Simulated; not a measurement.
# SiH3+ (triplet): correlated methods under varied settings at a displaced geometry (v2)

Aim: run SiH3+ (triplet) at one geometry under a spread of methods and options, and see what each costs and gives.

Program: an electronic-structure code, Gaussian basis. Level of theory: the settings change from run to run. These are calculated values, not measurements.

21 further runs of the same task are left out: 2 for a known fault of the program, 8 that didn't finish, 11 set aside as unsound or not needed.

### Step 1. The geometry

The geometry is a PBE0/def2-TZVP stationary point (not a proven minimum) with its atoms shifted at random (size 0.100 Å).

4 atoms, charge 1, spin multiplicity 3.

Atoms are counted from 1 here; the program's logs count them from 0.

Bond lengths: Si1–H2 1.488 Å, Si1–H3 1.682 Å, H3–H4 0.798 Å. Angles: H2–Si1–H3 105.8°, Si1–H3–H4 80.3°.

Coordinates:

```xyz
4

Si    0.00837    0.07073   -0.07990
H    -0.15651   -1.21405   -0.81304
H     0.35944   -0.35073    1.51057
H    -0.43610   -0.40600    1.52878
```

### Step 2. CASSCF(6,4)/cc-pVDZ

in.yaml

```yaml
crystal:
  periodic: [false, false, false]
  atoms:
    - {symbol: Si, position_ang: [0.008368, 0.070728, -0.079899]}
    - {symbol: H, position_ang: [-0.156506, -1.214045, -0.813037]}
    - {symbol: H, position_ang: [0.359435, -0.350734, 1.510569]}
    - {symbol: H, position_ang: [-0.436098, -0.406004, 1.528783]}
basis:
  gaussian: {orbitals: cc-pVDZ}
total_charge: 1
magnetization: {spin_polarized: false, initial_magnetization: 2}
correlation: {active_space: {window: {electrons: 6, orbitals: 4}}}
scf: {lower_state_search: full}
output: {forces: true}
```

Run with:

```sh
$ dft run in.yaml --threads 1 --pin off --events-out ev --progress --plain --max-ram 2393MiB
```

The program printed:

```text
Functional definition: HF
  name "HF"
  cite "Fock, Z. Phys. 61, 126 (1930) doi:10.1007/BF01340294"
  parent pbe
  exchange = exact_x
  correlation = 0
314 factors; integrals over basis functions are off by at most 1.2e-3 eV
mean field evaluation 1: about -7897.1220 eV, gradient 8.5e0 eV
mean field evaluation 2: about -7897.1246 eV, gradient 8.5e0 eV
mean field evaluation 4: about -7897.9484 eV, gradient 7.6e-1 eV
mean field evaluation 8: about -7897.9614 eV, gradient 2.2e-3 eV
mean field evaluation 16: about -7893.3869 eV, gradient 9.3e0 eV
mean field evaluation 32: about -7897.9441 eV, gradient 6.6e-1 eV
mean field -7897.96144530 eV, -290.2447296841 hartree, gradient 3.8e-6 eV, S^2 2.000000; 4 other end points of the search recorded, 0 dependent functions left out
reference -7897.96144530 eV, -290.2447296841 hartree; 9, 7 occupied and 24, 26 virtual orbitals, 314 factors
state -7897.96259454 eV, -290.2447719182 hartree
the calculation of the forces begins
Total energy: -7897.96259454 eV, -290.2447719182 hartree
Atom 0 at     0.008368     0.070728    -0.079899 Å, force    -0.204724    -0.142285    -0.825806 eV/Å
Atom 1 at    -0.156506    -1.214045    -0.813037 Å, force     0.100492     0.297652     0.123206 eV/Å
Atom 2 at     0.359435    -0.350734     1.510569 Å, force     0.592022    -0.208740     0.522685 eV/Å
Atom 3 at    -0.436098    -0.406004     1.528783 Å, force    -0.487790     0.053373     0.179915 eV/Å
Dipole moment:    -0.001108    -0.025894     0.288177 e Å
```

It took 0.54 s on 1 thread of Arm Neoverse V2, shared host.

From the report: 16 determinants; active occupations 2.00, 2.00, 1.00, 1.00.

### Step 3. MP2 on UHF/def2-SVPD

in.yaml

```yaml
crystal:
  periodic: [false, false, false]
  atoms:
    - {symbol: Si, position_ang: [0.008368, 0.070728, -0.079899]}
    - {symbol: H, position_ang: [-0.156506, -1.214045, -0.813037]}
    - {symbol: H, position_ang: [0.359435, -0.350734, 1.510569]}
    - {symbol: H, position_ang: [-0.436098, -0.406004, 1.528783]}
basis:
  gaussian: {orbitals: def2-SVPD}
total_charge: 1
magnetization: {spin_polarized: true, initial_magnetization: 2}
correlation: {method: mp2, electrons: all}
```

The command is unchanged.

The program printed:

```text
Functional definition: HF
  name "HF"
  cite "Fock, Z. Phys. 61, 126 (1930) doi:10.1007/BF01340294"
  parent pbe
  exchange = exact_x
  correlation = 0
469 factors; integrals over basis functions are off by at most 1.1e-3 eV
mean field evaluation 1: about -7894.6637 eV, gradient 7.5e0 eV
mean field evaluation 2: about -7894.6635 eV, gradient 7.5e0 eV
mean field evaluation 4: about -7895.5192 eV, gradient 8.5e-1 eV
mean field evaluation 8: about -7895.5434 eV, gradient 2.9e-3 eV
mean field -7895.54342353 eV, -290.1558690232 hartree, gradient 1.3e-6 eV, S^2 2.005723; 0 other end points of the search recorded, 0 dependent functions left out
reference -7895.54342353 eV, -290.1558690232 hartree; 9, 7 occupied and 39, 41 virtual orbitals, 469 factors
second order -2.34741003 eV of doubles, -0.00000000 eV of singles
Total energy: -7897.89083356 eV, -290.2421347506 hartree
```

Run time: 0.21 s. Hardware: 1 thread of Arm Neoverse V2, shared host.

From the report: ⟨S²⟩ of the determinant 2.006 (pure triplet: 2.00).

### Step 4. CASSCF(2,8)/cc-pVDZ

in.yaml, as its differences from that of step 3:

```diff
@@ -8,5 +8,5 @@
 basis:
-  gaussian: {orbitals: def2-SVPD}
+  gaussian: {orbitals: cc-pVDZ}
 total_charge: 1
-magnetization: {spin_polarized: true, initial_magnetization: 2}
-correlation: {method: mp2, electrons: all}
+magnetization: {spin_polarized: false, initial_magnetization: 2}
+correlation: {active_space: {window: {electrons: 2, orbitals: 8}, states: [{multiplicity: 3, weights: [1, 1, 0.5]}], root: 0}}
```

The command is unchanged.

The program printed:

```text
Functional definition: HF
  name "HF"
  cite "Fock, Z. Phys. 61, 126 (1930) doi:10.1007/BF01340294"
  parent pbe
  exchange = exact_x
  correlation = 0
612 factors; integrals over basis functions are off by at most 1.9e-7 eV
mean field evaluation 1: about -7897.1218 eV, gradient 8.5e0 eV
mean field evaluation 2: about -7897.1246 eV, gradient 8.5e0 eV
mean field evaluation 4: about -7897.9484 eV, gradient 7.6e-1 eV
mean field evaluation 8: about -7897.9615 eV, gradient 2.2e-3 eV
mean field -7897.96147441 eV, -290.2447307539 hartree, gradient 3.8e-6 eV, S^2 2.000000; 0 other end points of the search recorded, 0 dependent functions left out
reference -7897.96147441 eV, -290.2447307539 hartree; 9, 7 occupied and 24, 26 virtual orbitals, 612 factors
state -7898.08469709 eV, -290.2492591041 hartree
state -7894.29130751 eV, -290.1098546082 hartree
state -7891.67146300 eV, -290.0135770983 hartree
Total energy: -7898.08469709 eV, -290.2492591041 hartree
```

Wall time 0.84 s (1 thread of Arm Neoverse V2, shared host).

From the report: 64 determinants; active occupations (of the averaged states) 0.99, 0.40, 0.40, 0.20, 0.00, 0.00, 0.00, 0.00.

### Step 5. CCSD(T) on UHF/def2-SVPD

in.yaml

```yaml
crystal:
  periodic: [false, false, false]
  atoms:
    - {symbol: Si, position_ang: [0.008368, 0.070728, -0.079899]}
    - {symbol: H, position_ang: [-0.156506, -1.214045, -0.813037]}
    - {symbol: H, position_ang: [0.359435, -0.350734, 1.510569]}
    - {symbol: H, position_ang: [-0.436098, -0.406004, 1.528783]}
basis:
  gaussian: {orbitals: def2-SVPD}
total_charge: 1
magnetization: {spin_polarized: true, initial_magnetization: 2}
correlation: {method: ccsd_t, electrons: outside_noble_gas}
```

Same command.

The program printed:

```text
Functional definition: HF
  name "HF"
  cite "Fock, Z. Phys. 61, 126 (1930) doi:10.1007/BF01340294"
  parent pbe
  exchange = exact_x
  correlation = 0
469 factors; integrals over basis functions are off by at most 1.1e-3 eV
mean field evaluation 1: about -7894.6637 eV, gradient 7.5e0 eV
mean field evaluation 2: about -7894.6635 eV, gradient 7.5e0 eV
mean field evaluation 4: about -7895.5192 eV, gradient 8.5e-1 eV
mean field evaluation 8: about -7895.5434 eV, gradient 2.9e-3 eV
mean field evaluation 16: about -7895.5427 eV, gradient 1.8e-1 eV
mean field -7895.54342353 eV, -290.1558690232 hartree, gradient 1.3e-6 eV, S^2 2.005723; 0 other end points of the search recorded, 0 dependent functions left out
5 core orbitals not correlated: weight in the atoms' cores, before any rotation towards them, 1.000 or more for the frozen orbitals, at most 0.000 for the correlated occupied ones
reference -7895.54342353 eV, -290.1558690232 hartree; 4, 2 occupied and 39, 41 virtual orbitals, 469 factors
second order -2.10206419 eV of doubles, -0.00000000 eV of singles
cycle   1  -2.54528865 eV  change   -4.4e-1 eV  update   5.3e-2
cycle   2  -2.73196979 eV  change   -1.9e-1 eV  update   2.3e-2
cycle   3  -2.74187941 eV  change   -9.9e-3 eV  update   8.2e-3
cycle   4  -2.74391535 eV  change   -2.0e-3 eV  update   3.0e-3
cycle   5  -2.74383677 eV  change    7.9e-5 eV  update   1.2e-3
cycle   6  -2.74396083 eV  change   -1.2e-4 eV  update   4.2e-4
cycle   7  -2.74415043 eV  change   -1.9e-4 eV  update   1.4e-4
cycle   8  -2.74411630 eV  change    3.4e-5 eV  update   5.3e-5
cycle   9  -2.74409886 eV  change    1.7e-5 eV  update   1.9e-5
cycle  10  -2.74410737 eV  change   -8.5e-6 eV  update   5.2e-6
cycle  11  -2.74410814 eV  change   -7.7e-7 eV  update   1.8e-6
perturbative correction -0.05794936 eV, -0.0021295995 hartree
Total energy: -7898.34548103 eV, -290.2588427369 hartree
```

Run time: 0.57 s. Hardware: 1 thread of Arm Neoverse V2, shared host.

From the report: ⟨S²⟩ of the determinant 2.006 (pure triplet: 2.00); correlation -2.8021 eV; T1 0.019; largest double amplitude 0.03.

### Step 6. MRCISD+Q(4,5)/6-31G

in.yaml, as its differences from that of step 5:

```diff
@@ -8,5 +8,6 @@
 basis:
-  gaussian: {orbitals: def2-SVPD}
+  gaussian: {orbitals: 6-31G}
 total_charge: 1
-magnetization: {spin_polarized: true, initial_magnetization: 2}
-correlation: {method: ccsd_t, electrons: outside_noble_gas}
+magnetization: {spin_polarized: false, initial_magnetization: 2}
+correlation: {method: fic_mrcisd_q, electrons: all, active_space: {window: {electrons: 4, orbitals: 5}, states: [{multiplicity: 3, weights: [1, 1]}, {multiplicity: 5, weights: [1]}], root: 1}}
+accuracy: high
```

The command is unchanged.

The program printed:

```text
Functional definition: HF
  name "HF"
  cite "Fock, Z. Phys. 61, 126 (1930) doi:10.1007/BF01340294"
  parent pbe
  exchange = exact_x
  correlation = 0
412 factors; integrals over basis functions are off by at most 4.6e-9 eV
mean field evaluation 1: about -7895.7222 eV, gradient 7.6e0 eV
mean field evaluation 2: about -7895.7266 eV, gradient 7.6e0 eV
mean field evaluation 4: about -7896.3793 eV, gradient 5.3e-1 eV
mean field evaluation 8: about -7896.3857 eV, gradient 2.4e-4 eV
mean field -7896.38572967 eV, -290.1868232028 hartree, gradient 2.3e-8 eV, S^2 2.000000; 0 other end points of the search recorded, 0 dependent functions left out
reference -7896.38572967 eV, -290.1868232028 hartree; 9, 7 occupied and 10, 12 virtual orbitals, 412 factors
state -7896.90510828 eV, -290.2059100146 hartree
state -7893.20698462 eV, -290.0700064768 hartree
contracted CI cycle   1: correlation 0.00000000 eV, 0.0000000000 hartree, residual 8.64e0 eV
contracted CI cycle   2: correlation -1.13656291 eV, -0.0417679167 hartree, residual 2.02e0 eV
contracted CI cycle   3: correlation -1.18731575 eV, -0.0436330492 hartree, residual 4.80e-1 eV
contracted CI cycle   4: correlation -1.19077210 eV, -0.0437600675 hartree, residual 1.43e-1 eV
contracted CI cycle   5: correlation -1.19114796 eV, -0.0437738801 hartree, residual 5.70e-2 eV
contracted CI cycle   6: correlation -1.19120809 eV, -0.0437760900 hartree, residual 1.89e-2 eV
contracted CI cycle   7: correlation -1.19121374 eV, -0.0437762976 hartree, residual 5.13e-3 eV
contracted CI cycle   8: correlation -1.19121417 eV, -0.0437763134 hartree, residual 1.47e-3 eV
contracted CI cycle   9: correlation -1.19121421 eV, -0.0437763146 hartree, residual 4.25e-4 eV
contracted CI cycle  10: correlation -1.19121421 eV, -0.0437763148 hartree, residual 1.31e-4 eV
contracted CI cycle  11: correlation -1.19121421 eV, -0.0437763148 hartree, residual 4.21e-5 eV
contracted CI cycle  12: correlation -1.19121421 eV, -0.0437763148 hartree, residual 1.17e-5 eV
contracted CI cycle  13: correlation -1.19121421 eV, -0.0437763148 hartree, residual 3.08e-6 eV
state -7896.90510828 eV, -290.2059100146 hartree; corrected -7898.13351504 eV, -290.2510531304 hartree
contracted CI cycle   1: correlation 0.00000000 eV, 0.0000000000 hartree, residual 8.60e0 eV
contracted CI cycle   2: correlation -1.10111652 eV, -0.0404652856 hartree, residual 2.10e0 eV
contracted CI cycle   3: correlation -1.16087462 eV, -0.0426613552 hartree, residual 5.49e-1 eV
contracted CI cycle   4: correlation -1.16591700 eV, -0.0428466595 hartree, residual 1.71e-1 eV
contracted CI cycle   5: correlation -1.16640074 eV, -0.0428644368 hartree, residual 6.03e-2 eV
contracted CI cycle   6: correlation -1.16648067 eV, -0.0428673741 hartree, residual 2.44e-2 eV
contracted CI cycle   7: correlation -1.16649576 eV, -0.0428679283 hartree, residual 1.26e-2 eV
contracted CI cycle   8: correlation -1.16649978 eV, -0.0428680762 hartree, residual 6.08e-3 eV
contracted CI cycle   9: correlation -1.16650055 eV, -0.0428681046 hartree, residual 2.25e-3 eV
contracted CI cycle  10: correlation -1.16650064 eV, -0.0428681079 hartree, residual 7.26e-4 eV
contracted CI cycle  11: correlation -1.16650065 eV, -0.0428681083 hartree, residual 2.42e-4 eV
contracted CI cycle  12: correlation -1.16650065 eV, -0.0428681083 hartree, residual 9.16e-5 eV
contracted CI cycle  13: correlation -1.16650065 eV, -0.0428681083 hartree, residual 3.17e-5 eV
contracted CI cycle  14: correlation -1.16650065 eV, -0.0428681083 hartree, residual 1.00e-5 eV
state -7893.20698462 eV, -290.0700064768 hartree; corrected -7894.40728528 eV, -290.1141167126 hartree
state -7888.31745875 eV, -289.8903197154 hartree
contracted CI cycle   1: correlation 0.00000000 eV, 0.0000000000 hartree, residual 8.17e0 eV
contracted CI cycle   2: correlation -1.03257251 eV, -0.0379463397 hartree, residual 2.15e0 eV
contracted CI cycle   3: correlation -1.09654995 eV, -0.0402974674 hartree, residual 7.19e-1 eV
contracted CI cycle   4: correlation -1.10796031 eV, -0.0407167902 hartree, residual 3.07e-1 eV
contracted CI cycle   5: correlation -1.11089448 eV, -0.0408246191 hartree, residual 2.02e-1 eV
contracted CI cycle   6: correlation -1.11149925 eV, -0.0408468442 hartree, residual 5.41e-2 eV
contracted CI cycle   7: correlation -1.11154965 eV, -0.0408486963 hartree, residual 1.69e-2 eV
contracted CI cycle   8: correlation -1.11155443 eV, -0.0408488720 hartree, residual 5.63e-3 eV
contracted CI cycle   9: correlation -1.11155518 eV, -0.0408488993 hartree, residual 2.69e-3 eV
contracted CI cycle  10: correlation -1.11155539 eV, -0.0408489070 hartree, residual 1.59e-3 eV
contracted CI cycle  11: correlation -1.11155545 eV, -0.0408489095 hartree, residual 7.21e-4 eV
contracted CI cycle  12: correlation -1.11155546 eV, -0.0408489099 hartree, residual 2.63e-4 eV
contracted CI cycle  13: correlation -1.11155547 eV, -0.0408489099 hartree, residual 8.74e-5 eV
contracted CI cycle  14: correlation -1.11155547 eV, -0.0408489099 hartree, residual 2.27e-5 eV
contracted CI cycle  15: correlation -1.11155547 eV, -0.0408489099 hartree, residual 7.44e-6 eV
state -7888.31745875 eV, -289.8903197154 hartree; corrected -7889.47551716 eV, -289.9328775770 hartree
Total energy: -7894.40728528 eV, -290.1141167126 hartree
```

Wall time 0.69 s (1 thread of Arm Neoverse V2, shared host).

From the report: 100 determinants; active occupations (of the averaged states) 1.64, 0.99, 0.67, 0.67, 0.03.

[end of part 1 of 2]
